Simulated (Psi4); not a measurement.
**r2SCAN/6-311+G(d,p) run of CHCl3 (chloroform)**

Aim: the vertical singlet–triplet gap of CHCl3 (chloroform) at r2SCAN/6-311+G**, from 2 runs. 

Program for the calculation: Psi4 1.11.

**Experimental background.**

From NIST CCCBDB, for the gas: dipole moment 1.01 D.

The results are compared with them further down.

## (1) Starting point

CHCl3 has 5 atoms, charge 0, and is taken as a singlet. As SMILES, `ClC(Cl)Cl`. The shape is that of a PBE0-D4/def2-TZVP optimisation.

Bond lengths: Cl1–C2 1.759 Å, C2–Cl3 1.759 Å, C2–Cl4 1.759 Å, C2–H5 1.085 Å. Angles: Cl1–C2–Cl3 111.2°, Cl1–C2–Cl4 111.2°, Cl3–C2–Cl4 111.1°, Cl1–C2–H5 107.7°, Cl3–C2–H5 107.7°, Cl4–C2–H5 107.7°.

## (2) Energy and gradient at r2SCAN/6-311+G(d,p)

Contents of input.in:

```
memory 2200 MB

molecule {
  0 1
  Cl
  C 1 R2
  Cl 2 R3 1 A3
  Cl 2 R4 1 A4 3 D4
  H 2 R5 1 A5 4 D5

  R2 = 1.759017
  R3 = 1.759099
  A3 = 111.15337
  R4 = 1.759093
  A4 = 111.15318
  D4 = 124.3709
  R5 = 1.084562
  A5 = 107.73859
  D5 = 117.81473
  symmetry c1
}

set {
  basis 6-311+G**
  puream true
  e_convergence 1e-09
  d_convergence 1e-08
  scf_type pk
  dft_radial_points 99
  dft_spherical_points 590
}

e_tot, wfn = gradient('r2scan', return_wfn=True)
oeprop(wfn, 'MULLIKEN_CHARGES', 'DIPOLE', 'WIBERG_LOWDIN_INDICES', title='R2SCAN')
```

Command:

```sh
$ psi4 -i input.in -o input.out -n 1
```

input.out:

```text
[...]
  Running in c1 symmetry.
[...]
  Nuclear repulsion =  264.654438416684343
[...]
  Multiplicity = 1
[...]
  Nalpha       = 29
  Nbeta        = 29
[...]
    Number of basis functions: 118
[...]
   @RKS iter   1: -1419.12320040435839    1.26986e-01   4.00132e-03 ADIIS/DIIS
[...]
   @RKS iter  10: -1419.21858997224990   -5.45697e-12   6.51950e-09 DIIS
[...]
    Orbital Energies [Eh]
    ---------------------
    Doubly Occupied:
       1A   -101.241615     2A   -101.241602     3A   -101.241602
       4A    -10.227011     5A     -9.401863     6A     -9.401851
       7A     -9.401834     8A     -7.149630     9A     -7.149616
      10A     -7.149616    11A     -7.138083    12A     -7.138069
      13A     -7.138068    14A     -7.137979    15A     -7.137965
      16A     -7.137964    17A     -0.926156    18A     -0.815877
      19A     -0.815862    20A     -0.629082    21A     -0.493551
      22A     -0.464140    23A     -0.464132    24A     -0.337478
      25A     -0.337477    26A     -0.309565    27A     -0.309559
      28A     -0.304848    29A     -0.290033
[...]
  @RKS Final Energy: -1419.21858997224990
   => Energetics <=
    Nuclear Repulsion Energy =            264.6544384166843429
    One-Electron Energy =               -2484.5520680170848209
    Two-Electron Energy =                 891.0896854995996819
    DFT Exchange-Correlation Energy =     -90.4106458714494181
    Empirical Dispersion Energy =           0.0000000000000000
    VV10 Nonlocal Energy =                  0.0000000000000000
    Total Energy =                      -1419.2185899722499016
[...]
  -Total Gradient:
     Atom            X                  Y                   Z
    ------   -----------------  -----------------  -----------------
       1        0.000870622075    -0.000455596230     0.009172595126
       2        0.004962355620    -0.002610403414    -0.001821044485
       3        0.000872141448     0.008377978536    -0.003716395870
       4       -0.006418644005    -0.005443692826    -0.003726992846
       5        0.000719328989    -0.000379961139    -0.000251618544
[...]
 Multipole Moments:
 ------------------------------------------------------------------------------------
     Multipole            Electronic (a.u.)      Nuclear  (a.u.)        Total (a.u.)
 ------------------------------------------------------------------------------------
 L = 1.  Multiply by 2.5417464519 to convert [e a0] to [Debye]
 Dipole X            :          0.9899177           -1.3838614           -0.3939438
 Dipole Y            :         -0.5222384            0.7300744            0.2078360
 Dipole Z            :         -0.3581126            0.5003798            0.1422672
 Magnitude           :                                                    0.4675762
[...]
  Mulliken Charges: (a.u.)
   Center  Symbol    Alpha    Beta     Spin     Total
       1    CL     8.38573  8.38573  0.00000  0.22854
       2     C     3.50613  3.50613  0.00000 -1.01226
       3    CL     8.38576  8.38576  0.00000  0.22847
       4    CL     8.38576  8.38576  0.00000  0.22848
       5     H     0.33662  0.33662  0.00000  0.32676
   Total alpha = 29.00000, Total beta = 29.00000, Total charge =  0.00000
  Wiberg Bond Indices using Orthogonal Lowdin Orbitals:
[...]
```

It took 32 s on 1 thread of AMD EPYC 9R45 (Zen 5), shared host; peak memory 0.68 GiB.

## (3) The triplet: the energy at U-r2SCAN/6-311+G(d,p)

Contents of calc.dat:

```
memory 2200 MB

molecule {
  0 3
  Cl    -0.671480     0.393200     1.545220
  C      0.050100     0.086910    -0.029470
  Cl     1.233860    -1.211460     0.056410
  Cl    -1.182490    -0.256800    -1.236530
  H      0.570000     0.988150    -0.335650
  symmetry c1
}

set {
  basis                6-311+G**
  reference            uks
  puream               true
  e_convergence        1e-09
  d_convergence        1e-08
  scf_type             pk
  dft_radial_points    99
  dft_spherical_points 590
  maxiter              100
}

e, wfn = energy('r2scan', return_wfn=True)
oeprop(wfn, 'MULLIKEN_CHARGES', 'MAYER_INDICES', 'LOWDIN_CHARGES', title='R2SCAN')
```

Command:

```sh
$ psi4 -n 1 calc.dat calc.out
```

calc.out, cut to the lines that bear on the results:

```text
[...]
  Running in c1 symmetry.
[...]
  Nuclear repulsion =  264.654464523761646
[...]
  Multiplicity = 3
[...]
  Nalpha       = 30
  Nbeta        = 28
[...]
    Number of basis functions: 118
[...]
   @UKS iter   1: -1418.85420413702104    3.95983e-01   4.92155e-03 ADIIS/DIIS
[...]
   @UKS iter  15: -1419.00825352314632    2.72848e-12   6.64593e-09 DIIS
[...]
   @S^2 Observed:                2.004235016E+00
[...]
  @UKS Final Energy: -1419.00825352314632
   => Energetics <=
    Nuclear Repulsion Energy =            264.6544645237616464
    One-Electron Energy =               -2483.7588642967120904
    Two-Electron Energy =                 890.4880794458497348
    DFT Exchange-Correlation Energy =     -90.3919331960458976
    Empirical Dispersion Energy =           0.0000000000000000
    VV10 Nonlocal Energy =                  0.0000000000000000
    Total Energy =                      -1419.0082535231463226
[...]
 Multipole Moments:
 ------------------------------------------------------------------------------------
     Multipole            Electronic (a.u.)      Nuclear  (a.u.)        Total (a.u.)
 ------------------------------------------------------------------------------------
 L = 1.  Multiply by 2.5417464519 to convert [e a0] to [Debye]
 Dipole X            :         -0.5964389            0.7874166            0.1909777
 Dipole Y            :         -1.0338044            1.3650882            0.3312837
 Dipole Z            :          0.3512493           -0.4636501           -0.1124008
 Magnitude           :                                                    0.3985666
[...]
  Mulliken Charges: (a.u.)
   Center  Symbol    Alpha    Beta     Spin     Total
       1    CL     8.80585  8.10387  0.70198  0.09029
       2     C     3.22757  3.34983 -0.12226 -0.57740
       3    CL     8.80613  8.10362  0.70251  0.09026
       4    CL     8.80609  8.10363  0.70246  0.09027
       5     H     0.35436  0.33906  0.01531  0.30658
   Total alpha = 30.00000, Total beta = 28.00000, Total charge =  0.00000
  Lowdin Charges: (a.u.)
   Center  Symbol    Alpha    Beta     Spin     Total
       1    CL     8.63270  8.11771  0.51499  0.24960
[...]
```

It took 57 s on 1 thread of AMD EPYC 9R45 (Zen 5), shared host; peak memory 0.69 GiB.

## (4) What came out

Level: r2SCAN/6-311+G**.

| quantity | value |
| --- | --- |
| singlet: total energy | -1419.21859 Eh |
| singlet: dipole moment | 1.19 D |
| singlet: HOMO energy | -7.89 eV |
| singlet: LUMO energy | -1.86 eV |
| singlet: HOMO–LUMO gap | 6.03 eV |
| singlet: largest force on an atom | 0.474 eV/Å |
| triplet: total energy | -1419.00825 Eh |
| triplet: dipole moment | 1.01 D |
| triplet: HOMO energy (highest over α and β) | -2.41 eV |
| triplet: ⟨S²⟩ | 2.004 |
| vertical energy of the triplet above the singlet | 5.724 eV |

What this shows: At this shape the triplet lies 5.72 eV (552 kJ/mol) above the singlet. The largest force (singlet) is 0.47 eV/Å: the shape isn't a stationary point for this species at this level. Mulliken charges (singlet) run from -1.01 on C2 to +0.33 on H5; in a basis this large or diffuse they mean little. At r2SCAN/6-311+G**: The measured dipole moment is 1.01 D (NIST CCCBDB); the computed value is 0.18 D (18 %) too high.
